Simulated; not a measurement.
**NaH₂+ (triplet): PBE, r2SCAN, B97M-V, PBE0 over a scan of the scale of all distances, cc-pVQZ**

Aim: run NaH₂+ (triplet) with these functionals over a scan of the scale of all distances, and hold them against the top wave-function level at the same points.

Computed with an electronic-structure code, Gaussian basis. Level: cc-pVQZ, all electrons in the functionals.

The runs, in order: PBE, r2SCAN, B97M-V, PBE0, at 0.896; 1.000; 1.107; 1.284; 1.508; 1.741; 2.023; 2.416.

21 further runs of the same task are left out: 21 that didn't finish. Runs told in other sessions of the task aren't counted.

## Step 1: What is computed

The geometry derives from a PBE0/def2-TZVP stationary point (not a proven minimum). All distances are scaled together.

3 atoms, charge 1, spin multiplicity 3.

Atoms are counted from 1 here; the program's logs count them from 0.

No contacts short enough for the rule that draws bonds.

As a file:

```xyz
3

Na    0.00000    0.00000    0.00000
H     0.00000    0.00000   -2.62740
H     0.00000    0.00000    2.62740
```

No dispersion term is added; B97M-V holds VV10 nonlocal correlation.

The geometry shown and the zero of energy belong to the point 1.000. The yardstick, UCCSD(T), and other wave-function levels (R restricted, U unrestricted, valence and pair active spaces) come from earlier runs.

## Step 2: PBE, 0.896

The input, in.yaml:

```yaml
crystal:
  periodic: [false, false, false]
  atoms:
    - {symbol: Na, position_ang: [0.000000, 0.000000, 0.000000]}
    - {symbol: H, position_ang: [0.000000, 0.000000, -2.354150]}
    - {symbol: H, position_ang: [0.000000, 0.000000, 2.354150]}
basis:
  gaussian: {orbitals: cc-pVQZ}
total_charge: 1
magnetization: {spin_polarized: true, initial_magnetization: 2}
hamiltonian: {xc: {name: PBE}}
output: {orbitals: {seedname: orbitals}}
```

Started as:

```
$ dft run in.yaml --threads 1 --pin off --events-out ev --progress --plain --max-ram 2393MiB
```

What it wrote:

```text
Functional definition: PBE
  name "PBE"
  cite "Perdew, Burke & Ernzerhof, Phys. Rev. Lett. 77, 3865 (1996) doi:10.1103/PhysRevLett.77.3865"
  parent pbe
  parameter kappa = 0.804
  parameter beta = 0.06672455060314922
  exchange = pbe_x(kappa = kappa, mu = beta*pi^2/3)
  correlation = pbe_c(beta = beta)
393 factors; their error is unknown
mean field evaluation 1: about -4434.6878 eV, gradient 4.0e0 eV
mean field evaluation 2: about -4434.8400 eV, gradient 1.2e0 eV
mean field evaluation 4: about -4434.8497 eV, gradient 1.1e-1 eV
mean field evaluation 8: about -4434.8328 eV, gradient 2.4e-4 eV
mean field -4434.83279340 eV, -162.9770991198 hartree, gradient 1.3e-5 eV, S^2 2.000006; 0 other end points of the search recorded, 0 dependent functions left out
reference -4434.83284655 eV, -162.9771010729 hartree; 7, 5 occupied and 112, 114 virtual orbitals, 393 factors
Total energy: -4434.83284655 eV, -162.9771010729 hartree
```

Run time: 1.7 s. Hardware: 1 thread of INTEL XEON PLATINUM 8581C at 2.10GHz, shared host.

From the report: ⟨S²⟩ of the determinant 2.000 (pure triplet: 2.00).

## Step 3: PBE, 1.000

The input, in.yaml:

```yaml
crystal:
  periodic: [false, false, false]
  atoms:
    - {symbol: Na, position_ang: [0.000000, 0.000000, 0.000000]}
    - {symbol: H, position_ang: [0.000000, 0.000000, -2.627400]}
    - {symbol: H, position_ang: [0.000000, 0.000000, 2.627400]}
basis:
  gaussian: {orbitals: cc-pVQZ}
total_charge: 1
magnetization: {spin_polarized: true, initial_magnetization: 2}
hamiltonian: {xc: {name: PBE}}
output: {orbitals: {seedname: orbitals}}
```

Same command.

What it wrote, cut to the lines that bear on the results:

```text
Functional definition: PBE
  name "PBE"
  cite "Perdew, Burke & Ernzerhof, Phys. Rev. Lett. 77, 3865 (1996) doi:10.1103/PhysRevLett.77.3865"
  parent pbe
[...]
393 factors; their error is unknown
[...]
mean field -4434.86973791 eV, -162.9784568054 hartree, gradient 6.6e-6 eV, S^2 2.000003; 0 other end points of the search recorded, 0 dependent functions left out
reference -4434.86979301 eV, -162.9784588303 hartree; 7, 5 occupied and 112, 114 virtual orbitals, 393 factors
Total energy: -4434.86979301 eV, -162.9784588303 hartree
```

Wall time 1.4 s (1 thread of INTEL XEON PLATINUM 8581C at 2.10GHz, shared host).

From the report: ⟨S²⟩ of the determinant 2.000 (pure triplet: 2.00).

## Step 4: PBE, 1.107

The input, in.yaml:

```yaml
crystal:
  periodic: [false, false, false]
  atoms:
    - {symbol: Na, position_ang: [0.000000, 0.000000, 0.000000]}
    - {symbol: H, position_ang: [0.000000, 0.000000, -2.908532]}
    - {symbol: H, position_ang: [0.000000, 0.000000, 2.908532]}
basis:
  gaussian: {orbitals: cc-pVQZ}
total_charge: 1
magnetization: {spin_polarized: true, initial_magnetization: 2}
hamiltonian: {xc: {name: PBE}}
output: {orbitals: {seedname: orbitals}}
```

The command is unchanged.

What it wrote, cut to the lines that bear on the results:

```text
Functional definition: PBE
  name "PBE"
  cite "Perdew, Burke & Ernzerhof, Phys. Rev. Lett. 77, 3865 (1996) doi:10.1103/PhysRevLett.77.3865"
  parent pbe
[...]
393 factors; their error is unknown
[...]
mean field -4434.84940762 eV, -162.9777096810 hartree, gradient 1.7e-5 eV, S^2 2.000001; 0 other end points of the search recorded, 0 dependent functions left out
reference -4434.84946588 eV, -162.9777118221 hartree; 7, 5 occupied and 112, 114 virtual orbitals, 393 factors
Total energy: -4434.84946588 eV, -162.9777118221 hartree
```

Wall time 1.4 s (1 thread of INTEL XEON PLATINUM 8581C at 2.10GHz, shared host).

From the report: ⟨S²⟩ of the determinant 2.000 (pure triplet: 2.00).

From 1.000: +0.020 eV.

## Step 5: PBE, 1.284

The input, in.yaml:

```yaml
crystal:
  periodic: [false, false, false]
  atoms:
    - {symbol: Na, position_ang: [0.000000, 0.000000, 0.000000]}
    - {symbol: H, position_ang: [0.000000, 0.000000, -3.373582]}
    - {symbol: H, position_ang: [0.000000, 0.000000, 3.373582]}
basis:
  gaussian: {orbitals: cc-pVQZ}
total_charge: 1
magnetization: {spin_polarized: true, initial_magnetization: 2}
hamiltonian: {xc: {name: PBE}}
output: {orbitals: {seedname: orbitals}}
```

Same command.

What it wrote, cut to the lines that bear on the results:

```text
Functional definition: PBE
  name "PBE"
  cite "Perdew, Burke & Ernzerhof, Phys. Rev. Lett. 77, 3865 (1996) doi:10.1103/PhysRevLett.77.3865"
  parent pbe
[...]
393 factors; their error is unknown
[...]
mean field -4434.78824703 eV, -162.9754620708 hartree, gradient 2.9e-5 eV, S^2 2.000001; 0 other end points of the search recorded, 0 dependent functions left out
reference -4434.78831211 eV, -162.9754644625 hartree; 7, 5 occupied and 112, 114 virtual orbitals, 393 factors
Total energy: -4434.78831211 eV, -162.9754644625 hartree
```

It took 1.3 s on 1 thread of INTEL XEON PLATINUM 8581C at 2.10GHz, shared host.

From the report: ⟨S²⟩ of the determinant 2.000 (pure triplet: 2.00).

From 1.000: +0.081 eV.

## Step 6: PBE, 1.508

The input, in.yaml:

```yaml
crystal:
  periodic: [false, false, false]
  atoms:
    - {symbol: Na, position_ang: [0.000000, 0.000000, 0.000000]}
    - {symbol: H, position_ang: [0.000000, 0.000000, -3.962119]}
    - {symbol: H, position_ang: [0.000000, 0.000000, 3.962119]}
basis:
  gaussian: {orbitals: cc-pVQZ}
total_charge: 1
magnetization: {spin_polarized: true, initial_magnetization: 2}
hamiltonian: {xc: {name: PBE}}
output: {orbitals: {seedname: orbitals}}
```

The command is unchanged.

What it wrote, cut to the lines that bear on the results:

```text
Functional definition: PBE
  name "PBE"
  cite "Perdew, Burke & Ernzerhof, Phys. Rev. Lett. 77, 3865 (1996) doi:10.1103/PhysRevLett.77.3865"
  parent pbe
[...]
393 factors; their error is unknown
[...]
mean field -4434.72919358 eV, -162.9732918965 hartree, gradient 1.6e-5 eV, S^2 2.000000; 0 other end points of the search recorded, 0 dependent functions left out
reference -4434.72926650 eV, -162.9732945764 hartree; 7, 5 occupied and 112, 114 virtual orbitals, 393 factors
Total energy: -4434.72926650 eV, -162.9732945764 hartree
```

Wall time 1.1 s (1 thread of INTEL XEON PLATINUM 8581C at 2.10GHz, shared host).

From the report: ⟨S²⟩ of the determinant 2.000 (pure triplet: 2.00).

From 1.000: +0.141 eV.

## Step 7: PBE, 1.741

The input, in.yaml:

```yaml
crystal:
  periodic: [false, false, false]
  atoms:
    - {symbol: Na, position_ang: [0.000000, 0.000000, 0.000000]}
    - {symbol: H, position_ang: [0.000000, 0.000000, -4.574303]}
    - {symbol: H, position_ang: [0.000000, 0.000000, 4.574303]}
basis:
  gaussian: {orbitals: cc-pVQZ}
total_charge: 1
magnetization: {spin_polarized: true, initial_magnetization: 2}
hamiltonian: {xc: {name: PBE}}
output: {orbitals: {seedname: orbitals}}
```

Launched as before.

What it wrote, cut to the lines that bear on the results:

```text
Functional definition: PBE
  name "PBE"
  cite "Perdew, Burke & Ernzerhof, Phys. Rev. Lett. 77, 3865 (1996) doi:10.1103/PhysRevLett.77.3865"
  parent pbe
[...]
393 factors; their error is unknown
[...]
mean field -4434.69693095 eV, -162.9721062670 hartree, gradient 1.7e-5 eV, S^2 2.000000; 0 other end points of the search recorded, 0 dependent functions left out
reference -4434.69701293 eV, -162.9721092794 hartree; 7, 5 occupied and 112, 114 virtual orbitals, 393 factors
Total energy: -4434.69701293 eV, -162.9721092794 hartree
```

Wall time 1.1 s (1 thread of INTEL XEON PLATINUM 8581C at 2.10GHz, shared host).

From the report: ⟨S²⟩ of the determinant 2.000 (pure triplet: 2.00).

From 1.000: +0.173 eV.

## Step 8: PBE, 2.023

The input, in.yaml:

```yaml
crystal:
  periodic: [false, false, false]
  atoms:
    - {symbol: Na, position_ang: [0.000000, 0.000000, 0.000000]}
    - {symbol: H, position_ang: [0.000000, 0.000000, -5.315230]}
    - {symbol: H, position_ang: [0.000000, 0.000000, 5.315230]}
basis:
  gaussian: {orbitals: cc-pVQZ}
total_charge: 1
magnetization: {spin_polarized: true, initial_magnetization: 2}
hamiltonian: {xc: {name: PBE}}
output: {orbitals: {seedname: orbitals}}
```

Same command.

What it wrote, cut to the lines that bear on the results:

```text
Functional definition: PBE
  name "PBE"
  cite "Perdew, Burke & Ernzerhof, Phys. Rev. Lett. 77, 3865 (1996) doi:10.1103/PhysRevLett.77.3865"
  parent pbe
[...]
393 factors; their error is unknown
[...]
mean field -4434.67909981 eV, -162.9714509845 hartree, gradient 1.2e-5 eV, S^2 2.000000; 0 other end points of the search recorded, 0 dependent functions left out
reference -4434.67919555 eV, -162.9714545028 hartree; 7, 5 occupied and 112, 114 virtual orbitals, 393 factors
Total energy: -4434.67919555 eV, -162.9714545028 hartree
```

Wall time 1.2 s (1 thread of INTEL XEON PLATINUM 8581C at 2.10GHz, shared host).

From the report: ⟨S²⟩ of the determinant 2.000 (pure triplet: 2.00).

From 1.000: +0.191 eV.

## Step 9: PBE, 2.416

The input, in.yaml:

```yaml
crystal:
  periodic: [false, false, false]
  atoms:
    - {symbol: Na, position_ang: [0.000000, 0.000000, 0.000000]}
    - {symbol: H, position_ang: [0.000000, 0.000000, -6.347798]}
    - {symbol: H, position_ang: [0.000000, 0.000000, 6.347798]}
basis:
  gaussian: {orbitals: cc-pVQZ}
total_charge: 1
magnetization: {spin_polarized: true, initial_magnetization: 2}
hamiltonian: {xc: {name: PBE}}
output: {orbitals: {seedname: orbitals}}
```

Same command.

What it wrote, cut to the lines that bear on the results:

```text
Functional definition: PBE
  name "PBE"
  cite "Perdew, Burke & Ernzerhof, Phys. Rev. Lett. 77, 3865 (1996) doi:10.1103/PhysRevLett.77.3865"
  parent pbe
[...]
393 factors; their error is unknown
[...]
mean field -4434.66924449 eV, -162.9710888082 hartree, gradient 5.9e-6 eV, S^2 2.000000; 0 other end points of the search recorded, 0 dependent functions left out
reference -4434.66935592 eV, -162.9710929033 hartree; 7, 5 occupied and 112, 114 virtual orbitals, 393 factors
Total energy: -4434.66935592 eV, -162.9710929033 hartree
```

Run time: 1.1 s. Hardware: 1 thread of INTEL XEON PLATINUM 8581C at 2.10GHz, shared host.

From the report: ⟨S²⟩ of the determinant 2.000 (pure triplet: 2.00).

From 1.000: +0.200 eV.

## Step 10: r2SCAN, 0.896

The input, in.yaml:

```yaml
crystal:
  periodic: [false, false, false]
  atoms:
    - {symbol: Na, position_ang: [0.000000, 0.000000, 0.000000]}
    - {symbol: H, position_ang: [0.000000, 0.000000, -2.354150]}
    - {symbol: H, position_ang: [0.000000, 0.000000, 2.354150]}
basis:
  gaussian: {orbitals: cc-pVQZ}
total_charge: 1
magnetization: {spin_polarized: true, initial_magnetization: 2}
hamiltonian: {xc: {name: r2SCAN}}
output: {forces: true}
```

Same command.

What it wrote:

```text
Functional definition: r2SCAN
  name "r2SCAN"
  cite "Furness, Kaplan, Ning, Perdew & Sun, J. Phys. Chem. Lett. 11, 8208 (2020) doi:10.1021/acs.jpclett.0c02405"
  cite "Furness, Kaplan, Ning, Perdew & Sun, J. Phys. Chem. Lett. 11, 9248 (2020) doi:10.1021/acs.jpclett.0c03077"
  parent r2scan
  parameter k0 = 0.174
  parameter k1 = 0.065
  parameter a1 = 4.9479
  exchange = r2scan_x(k0 = k0, k1 = k1, a1 = a1)
  correlation = r2scan_c
393 factors; their error is unknown
mean field evaluation 1: about -4437.2723 eV, gradient 2.5e0 eV
mean field evaluation 2: about -4437.3270 eV, gradient 5.2e-1 eV
mean field evaluation 4: about -4437.3112 eV, gradient 5.6e-2 eV
mean field evaluation 8: about -4437.3112 eV, gradient 2.2e-5 eV
mean field -4437.31116373 eV, -163.0681775494 hartree, gradient 2.2e-5 eV, S^2 2.000012; 0 other end points of the search recorded, 0 dependent functions left out
the calculation of the forces begins
reference -4437.31118002 eV, -163.0681781483 hartree; 7, 5 occupied and 112, 114 virtual orbitals, 393 factors
Total energy: -4437.31118002 eV, -163.0681781483 hartree
Atom 0 at     0.000000     0.000000     0.000000 Å, force    -0.000000    -0.000000     0.000000 eV/Å
Atom 1 at     0.000000     0.000000    -2.354150 Å, force     0.000000     0.000000    -0.141812 eV/Å
Atom 2 at     0.000000     0.000000     2.354150 Å, force     0.000000    -0.000000     0.141812 eV/Å
Dipole moment:    -0.000000     0.000000     0.000000 e Å
```

It took 1.7 s on 1 thread of INTEL XEON PLATINUM 8581C at 2.10GHz, shared host.

From the report: ⟨S²⟩ of the determinant 2.000 (pure triplet: 2.00).

## Step 11: r2SCAN, 1.000

The input, in.yaml:

```yaml
crystal:
  periodic: [false, false, false]
  atoms:
    - {symbol: Na, position_ang: [0.000000, 0.000000, 0.000000]}
    - {symbol: H, position_ang: [0.000000, 0.000000, -2.627400]}
    - {symbol: H, position_ang: [0.000000, 0.000000, 2.627400]}
basis:
  gaussian: {orbitals: cc-pVQZ}
total_charge: 1
magnetization: {spin_polarized: true, initial_magnetization: 2}
hamiltonian: {xc: {name: r2SCAN}}
output: {forces: true}
```

The command is unchanged.

What it wrote:

```text
Functional definition: r2SCAN
  name "r2SCAN"
  cite "Furness, Kaplan, Ning, Perdew & Sun, J. Phys. Chem. Lett. 11, 8208 (2020) doi:10.1021/acs.jpclett.0c02405"
  cite "Furness, Kaplan, Ning, Perdew & Sun, J. Phys. Chem. Lett. 11, 9248 (2020) doi:10.1021/acs.jpclett.0c03077"
  parent r2scan
  parameter k0 = 0.174
  parameter k1 = 0.065
  parameter a1 = 4.9479
  exchange = r2scan_x(k0 = k0, k1 = k1, a1 = a1)
  correlation = r2scan_c
393 factors; their error is unknown
mean field evaluation 1: about -4437.2898 eV, gradient 2.5e0 eV
mean field evaluation 2: about -4437.3547 eV, gradient 5.0e-1 eV
mean field evaluation 4: about -4437.3390 eV, gradient 5.1e-2 eV
mean field evaluation 8: about -4437.3390 eV, gradient 2.1e-5 eV
mean field -4437.33896924 eV, -163.0691993832 hartree, gradient 2.1e-5 eV, S^2 2.000005; 0 other end points of the search recorded, 0 dependent functions left out
the calculation of the forces begins
reference -4437.33898700 eV, -163.0692000358 hartree; 7, 5 occupied and 112, 114 virtual orbitals, 393 factors
Total energy: -4437.33898700 eV, -163.0692000358 hartree
Atom 0 at     0.000000     0.000000     0.000000 Å, force    -0.000000    -0.000000    -0.000000 eV/Å
Atom 1 at     0.000000     0.000000    -2.627400 Å, force     0.000000     0.000000     0.013427 eV/Å
Atom 2 at     0.000000     0.000000     2.627400 Å, force     0.000000     0.000000    -0.013427 eV/Å
Dipole moment:    -0.000000    -0.000000    -0.000000 e Å
```

Run time: 2.4 s. Hardware: 1 thread of INTEL XEON PLATINUM 8581C at 2.10GHz, shared host.

From the report: ⟨S²⟩ of the determinant 2.000 (pure triplet: 2.00).

## Step 12: r2SCAN, 1.107

The input, in.yaml:

```yaml
crystal:
  periodic: [false, false, false]
  atoms:
    - {symbol: Na, position_ang: [0.000000, 0.000000, 0.000000]}
    - {symbol: H, position_ang: [0.000000, 0.000000, -2.908532]}
    - {symbol: H, position_ang: [0.000000, 0.000000, 2.908532]}
basis:
  gaussian: {orbitals: cc-pVQZ}
total_charge: 1
magnetization: {spin_polarized: true, initial_magnetization: 2}
hamiltonian: {xc: {name: r2SCAN}}
output: {forces: true}
```

The command is unchanged.

What it wrote:

```text
Functional definition: r2SCAN
  name "r2SCAN"
  cite "Furness, Kaplan, Ning, Perdew & Sun, J. Phys. Chem. Lett. 11, 8208 (2020) doi:10.1021/acs.jpclett.0c02405"
  cite "Furness, Kaplan, Ning, Perdew & Sun, J. Phys. Chem. Lett. 11, 9248 (2020) doi:10.1021/acs.jpclett.0c03077"
  parent r2scan
  parameter k0 = 0.174
  parameter k1 = 0.065
  parameter a1 = 4.9479
  exchange = r2scan_x(k0 = k0, k1 = k1, a1 = a1)
  correlation = r2scan_c
393 factors; their error is unknown
mean field evaluation 1: about -4437.2556 eV, gradient 2.6e0 eV
mean field evaluation 2: about -4437.3306 eV, gradient 4.8e-1 eV
mean field evaluation 4: about -4437.3149 eV, gradient 4.8e-2 eV
mean field evaluation 8: about -4437.3149 eV, gradient 2.1e-5 eV
mean field -4437.31486869 eV, -163.0683137044 hartree, gradient 2.1e-5 eV, S^2 2.000002; 0 other end points of the search recorded, 0 dependent functions left out
the calculation of the forces begins
reference -4437.31488807 eV, -163.0683144165 hartree; 7, 5 occupied and 112, 114 virtual orbitals, 393 factors
Total energy: -4437.31488807 eV, -163.0683144165 hartree
Atom 0 at     0.000000     0.000000     0.000000 Å, force    -0.000000     0.000000    -0.000000 eV/Å
Atom 1 at     0.000000     0.000000    -2.908532 Å, force    -0.000000    -0.000000     0.060791 eV/Å
Atom 2 at     0.000000     0.000000     2.908532 Å, force    -0.000000    -0.000000    -0.060791 eV/Å
Dipole moment:     0.000000     0.000000    -0.000000 e Å
```

Wall time 2 s (1 thread of INTEL XEON PLATINUM 8581C at 2.10GHz, shared host).

From the report: ⟨S²⟩ of the determinant 2.000 (pure triplet: 2.00).

From 1.000: +0.024 eV.

## Step 13: r2SCAN, 1.284

The input, in.yaml:

```yaml
crystal:
  periodic: [false, false, false]
  atoms:
    - {symbol: Na, position_ang: [0.000000, 0.000000, 0.000000]}
    - {symbol: H, position_ang: [0.000000, 0.000000, -3.373582]}
    - {symbol: H, position_ang: [0.000000, 0.000000, 3.373582]}
basis:
  gaussian: {orbitals: cc-pVQZ}
total_charge: 1
magnetization: {spin_polarized: true, initial_magnetization: 2}
hamiltonian: {xc: {name: r2SCAN}}
output: {forces: true}
```

The command is unchanged.

What it wrote:

```text
Functional definition: r2SCAN
  name "r2SCAN"
  cite "Furness, Kaplan, Ning, Perdew & Sun, J. Phys. Chem. Lett. 11, 8208 (2020) doi:10.1021/acs.jpclett.0c02405"
  cite "Furness, Kaplan, Ning, Perdew & Sun, J. Phys. Chem. Lett. 11, 9248 (2020) doi:10.1021/acs.jpclett.0c03077"
  parent r2scan
  parameter k0 = 0.174
  parameter k1 = 0.065
  parameter a1 = 4.9479
  exchange = r2scan_x(k0 = k0, k1 = k1, a1 = a1)
  correlation = r2scan_c
393 factors; their error is unknown
mean field evaluation 1: about -4437.1843 eV, gradient 2.8e0 eV
mean field evaluation 2: about -4437.2726 eV, gradient 4.6e-1 eV
mean field evaluation 4: about -4437.2566 eV, gradient 5.0e-2 eV
mean field evaluation 8: about -4437.2566 eV, gradient 5.1e-5 eV
mean field -4437.25664711 eV, -163.0661741007 hartree, gradient 5.1e-5 eV, S^2 2.000001; 0 other end points of the search recorded, 0 dependent functions left out
the calculation of the forces begins
reference -4437.25666870 eV, -163.0661748942 hartree; 7, 5 occupied and 112, 114 virtual orbitals, 393 factors
Total energy: -4437.25666870 eV, -163.0661748942 hartree
Atom 0 at     0.000000     0.000000     0.000000 Å, force    -0.000000     0.000000    -0.000000 eV/Å
Atom 1 at     0.000000     0.000000    -3.373582 Å, force     0.000000    -0.000000     0.056566 eV/Å
Atom 2 at     0.000000     0.000000     3.373582 Å, force     0.000000    -0.000000    -0.056566 eV/Å
Dipole moment:    -0.000000     0.000000     0.000000 e Å
```

Run time: 1.8 s. Hardware: 1 thread of INTEL XEON PLATINUM 8581C at 2.10GHz, shared host.

From the report: ⟨S²⟩ of the determinant 2.000 (pure triplet: 2.00).

From 1.000: +0.082 eV.

## Step 14: r2SCAN, 1.508

The input, in.yaml:

```yaml
crystal:
  periodic: [false, false, false]
  atoms:
    - {symbol: Na, position_ang: [0.000000, 0.000000, 0.000000]}
    - {symbol: H, position_ang: [0.000000, 0.000000, -3.962119]}
    - {symbol: H, position_ang: [0.000000, 0.000000, 3.962119]}
basis:
  gaussian: {orbitals: cc-pVQZ}
total_charge: 1
magnetization: {spin_polarized: true, initial_magnetization: 2}
hamiltonian: {xc: {name: r2SCAN}}
```

The command is unchanged.

What it wrote, cut to the lines that bear on the results:

```text
Functional definition: r2SCAN
  name "r2SCAN"
  cite "Furness, Kaplan, Ning, Perdew & Sun, J. Phys. Chem. Lett. 11, 8208 (2020) doi:10.1021/acs.jpclett.0c02405"
  cite "Furness, Kaplan, Ning, Perdew & Sun, J. Phys. Chem. Lett. 11, 9248 (2020) doi:10.1021/acs.jpclett.0c03077"
  parent r2scan
[...]
393 factors; their error is unknown
[...]
mean field -4437.20581607 eV, -163.0643060944 hartree, gradient 4.4e-6 eV, S^2 2.000000; 0 other end points of the search recorded, 0 dependent functions left out
reference -4437.20583918 eV, -163.0643069438 hartree; 7, 5 occupied and 112, 114 virtual orbitals, 393 factors
Total energy: -4437.20583918 eV, -163.0643069438 hartree
```

Run time: 1.6 s. Hardware: 1 thread of INTEL XEON PLATINUM 8581C at 2.10GHz, shared host.

From the report: ⟨S²⟩ of the determinant 2.000 (pure triplet: 2.00).

From 1.000: +0.133 eV.

(Part 1 of 3 ends here.)

Hardware for the timed runs behind this: one thread of Intel Xeon Platinum 8581C. The machines were shared with other jobs. The program was a development build.
